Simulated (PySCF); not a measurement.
**SiO2 (silicon dioxide molecule) at wB97X-V/STO-3G**

Aim: the vertical ionisation energy of SiO2 (silicon dioxide molecule) at wB97X-V/STO-3G, from 2 runs. Input form: a Python script.

The calculation is run with PySCF 2.14.0.

7 further runs of the same task are left out: 7 set aside as unsound or not needed.

## Step 1: The molecule

SiO2: 3 atoms, total charge 0, spin state singlet. SMILES: `O=[Si]=O`. Geometry: relaxed at PBE0-D4/def2-TZVP.

Bond lengths: O1–Si2 1.506 Å, Si2–O3 1.506 Å. Angles: O1–Si2–O3 180.0°.

## Step 2: A single-point energy at wB97X-V/STO-3G

Input file run.py:

```python
from pyscf import gto, dft

mol = gto.M(
    atom='O 0.697730 1.229600 0.518760; Si -0.000010 0.000000 -0.000000; O -0.697730 -1.229610 -0.518760',
    basis='sto-3g',
    verbose=4,
    max_memory=1860,
    spin=0,
)

mf = dft.RKS(mol)
mf.xc = 'wb97x-v'
mf.conv_tol = 1e-10
mf.grids.level = 5
mf.nlcgrids.level = 1
mf.kernel()
if not mf.converged:
    mf = mf.newton().run(mf.mo_coeff, mf.mo_occ)

etot = mf.e_tot
print('E = %.10f Eh' % etot)
```

The run is started by

```bash
$ OMP_NUM_THREADS=1 python run.py
```

Output:

```text
PySCF version 2.14.0

[INPUT] num. atoms = 3
[INPUT] num. electrons = 30
[INPUT] charge = 0
[INPUT] spin (= nelec alpha-beta = 2S) = 0
[INPUT] symmetry False subgroup None
[INPUT] Mole.unit = angstrom
[INPUT] Symbol           X                Y                Z      unit          X                Y                Z       unit  Magmom
[INPUT]  1 O      0.697730000000   1.229600000000   0.518760000000 AA    1.318518608893   2.323607242765   0.980314324379 Bohr   0.0
[INPUT]  2 Si    -0.000010000000   0.000000000000   0.000000000000 AA   -0.000018897261   0.000000000000   0.000000000000 Bohr   0.0
[INPUT]  3 O     -0.697730000000  -1.229610000000  -0.518760000000 AA   -1.318518608893  -2.323626140026  -0.980314324379 Bohr   0.0

nuclear repulsion = 89.9564389905779
number of shells = 11
number of NR pGTOs = 57
number of NR cGTOs = 19
basis = sto-3g
ecp = {}

******** <class 'pyscf.dft.rks.RKS'> ********
method = RKS
initial guess = minao
damping factor = 0
level_shift factor = 0
DIIS = <class 'pyscf.scf.diis.CDIIS'>
diis_start_cycle = 1
diis_space = 8
diis_damp = 0
SCF conv_tol = 1e-10
SCF conv_tol_grad = None
SCF max_cycles = 50
direct_scf = True
direct_scf_tol = 1e-13
XC library pyscf.dft.libxc version 7.0.0
    S. Lehtola, C. Steigemann, M. J.T. Oliveira, and M. A.L. Marques.,  SoftwareX 7, 1–5 (2018)
XC functionals = wb97x-v
    N. Mardirossian and M. Head-Gordon.,  Phys. Chem. Chem. Phys. 16, 9904-9924 (2014)
radial grids:
    Treutler-Ahlrichs [JCP 102, 346 (1995); DOI:10.1063/1.469408] (M4) radial grids

becke partition: Becke, JCP 88, 2547 (1988); DOI:10.1063/1.454033
pruning grids: <function nwchem_prune>
grids dens level: 5
symmetrized grids: False
atomic radii adjust function: <function treutler_atomic_radii_adjust>
** Following is NLC and NLC Grids **
NLC functional = wb97x-v
radial grids:
    Treutler-Ahlrichs [JCP 102, 346 (1995); DOI:10.1063/1.469408] (M4) radial grids

becke partition: Becke, JCP 88, 2547 (1988); DOI:10.1063/1.454033
pruning grids: <function nwchem_prune>
grids dens level: 1
symmetrized grids: False
atomic radii adjust function: <function treutler_atomic_radii_adjust>
small_rho_cutoff = 0
Set gradient conv threshold to 1e-05
Initial guess from minao.
tot grids = 129512
tot grids = 16776
init E= -434.364130224747
  HOMO = -0.421085708992736  LUMO = -0.0644073250884727  gap/eV = 9.70571
cycle= 1 E= -433.94132176543  delta_E= 0.423  |g|= 0.887  |ddm|= 2.77
  HOMO = -0.028100971742695  LUMO = 0.260894475326285  gap/eV = 7.86397
cycle= 2 E= -433.92168472169  delta_E= 0.0196  |g|= 1.03  |ddm|= 2.79
  HOMO = -0.218923017822532  LUMO = 0.192885371270535  gap/eV = 11.20588
cycle= 3 E= -434.292997907801  delta_E= -0.371  |g|= 0.0202  |ddm|= 1.37
  HOMO = -0.227862347892535  LUMO = 0.194912327423915  gap/eV = 11.50428
cycle= 4 E= -434.293105745751  delta_E= -0.000108  |g|= 0.00553  |ddm|= 0.0206
  HOMO = -0.228765146635807  LUMO = 0.195148854096289  gap/eV = 11.53529
cycle= 5 E= -434.29311703173  delta_E= -1.13e-05  |g|= 0.000752  |ddm|= 0.00931
  HOMO = -0.228904124395219  LUMO = 0.195161897019876  gap/eV = 11.53942
cycle= 6 E= -434.293117508203  delta_E= -4.76e-07  |g|= 8.57e-05  |ddm|= 0.00287
  HOMO = -0.228921482889693  LUMO = 0.195156886986889  gap/eV = 11.53976
cycle= 7 E= -434.293117510839  delta_E= -2.64e-09  |g|= 0.000119  |ddm|= 0.0004
  HOMO = -0.228922605333356  LUMO = 0.195156505236091  gap/eV = 11.53978
cycle= 8 E= -434.293117515123  delta_E= -4.28e-09  |g|= 4.59e-07  |ddm|= 0.000133
  HOMO = -0.228922727624414  LUMO = 0.195156450853495  gap/eV = 11.53978
cycle= 9 E= -434.293117515123  delta_E= 2.27e-13  |g|= 1.12e-07  |ddm|= 9.61e-07
  HOMO = -0.22892276444289  LUMO = 0.195156429216968  gap/eV = 11.53978
Extra cycle  E= -434.293117515123  delta_E= 4.55e-13  |g|= 9.43e-08  |ddm|= 2.64e-07
converged SCF energy = -434.293117515123
E = -434.2931175151 Eh
```

It took 12 s on 1 thread of Arm Neoverse V1, shared host; peak memory 0.19 GiB.

## Step 3: The doublet cation at the same level

Input file calc.py:

```python
from pyscf import gto, dft

molecule = gto.Mole()
molecule.atom = [
    ('O', (0.697730, 1.229600, 0.518760)),
    ('Si', (-0.000010, 0.000000, -0.000000)),
    ('O', (-0.697730, -1.229610, -0.518760)),
]
molecule.spin = 1
molecule.verbose = 3
molecule.basis = 'sto-3g'
molecule.charge = 1
molecule.max_memory = 1860
molecule.build()

mf = dft.UKS(molecule)
mf.xc = 'wb97x-v'
mf.nlcgrids.level = 1
mf.conv_tol = 1e-10
mf.grids.level = 5
mf.kernel()
if not mf.converged:
    mf = mf.newton().run(mf.mo_coeff, mf.mo_occ)

etot = mf.e_tot
print('E = %.10f Eh' % etot)
```

The run is started by

```bash
$ OMP_NUM_THREADS=1 python calc.py
```

Output:

```text
converged SCF energy = -434.0178139537  <S^2> = 0.84781083  2S+1 = 2.0955294
E = -434.0178139537 Eh
```

Run time: 16 s. Hardware: 1 thread of Arm Neoverse V1, shared host; peak memory 0.2 GiB.

## Step 4: Outcome

Level: wB97X-V/STO-3G.

```
                                          quantity          value
                        singlet SiO2: total energy  -434.29312 Eh
                       singlet SiO2: dipole moment         0.00 D
                         singlet SiO2: HOMO energy       -6.23 eV
                         singlet SiO2: LUMO energy        5.31 eV
                       singlet SiO2: HOMO–LUMO gap       11.54 eV
                      doublet cation: total energy  -434.01781 Eh
doublet cation: HOMO energy (highest over α and β)      -16.88 eV
 doublet cation: LUMO energy (lowest over α and β)       -8.71 eV
                              doublet cation: ⟨S²⟩          0.848
vertical ionisation energy (to the doublet cation)       7.491 eV
```

What this shows: Removing an electron at fixed nuclei costs 7.49 eV (173 kcal/mol). −ε(HOMO) before ionisation, 6.23 eV, is 1.26 eV below this ionisation energy. In a minimal basis such a difference can be off by several eV, whatever the method. Mulliken charges (singlet SiO2) run from -0.38 on O1 to +0.76 on Si2; they depend strongly on the basis.
